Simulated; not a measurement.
Nb3Sn (A15 (Cr3Si type)): measured values beside static-lattice DFT from the program (plane waves, PAW), each functional on its own relaxed cell.

Basis and source of the measured values:
- a, V: temperature not stated; as given in arXiv:2406.00817
- B₀: 0 K or low temperature; 4 K; as given in Z. W. Lu, Barry M. Klein, Physical Review Letters (1997), arXiv:cond-mat/9704251
- K_Hill, C44: room temperature; 300 K; as given in Z. W. Lu, Barry M. Klein, Physical Review Letters (1997), arXiv:cond-mat/9704251
- ΔH_f: room temperature; 298 K; as given in Amanda Wang, Ryan Kingsbury, Matthew McDermott et al., Scientific Reports (2021), doi:10.1038/s41598-021-94550-5

```csv
quantity,measured,LDA,PBE,PBEsol,r²SCAN
a (Å),5.289,5.221,5.319,5.259,5.304
V (Å³/atom),18.49,17.79,18.81,18.18,18.65
B₀ (GPa),165,185,162,176,170
K_Hill (GPa),160,186,–,176,170
C44 (GPa),39.6,35.5,–,33.6,28.6
ΔH_f (eV/atom),-0.16,-0.21,-0.17,-0.21,-0.23
```

Where the basis is not the static lattice, differences also hold thermal and zero-point effects, which the calculations leave out.

All cells were relaxed under the symmetry of their starts (and spin orders); stability against distortions was not tested throughout. Rows with no word on spin ran without spin polarisation. Scalar-relativistic: spin–orbit coupling is off unless named, which matters more the heavier the elements.

Potentials: the later of the program's two PAW sets.

The program is a plane-wave DFT code.

Formation energies count from the lowest solids of the elements computed at the same level, not from gases.
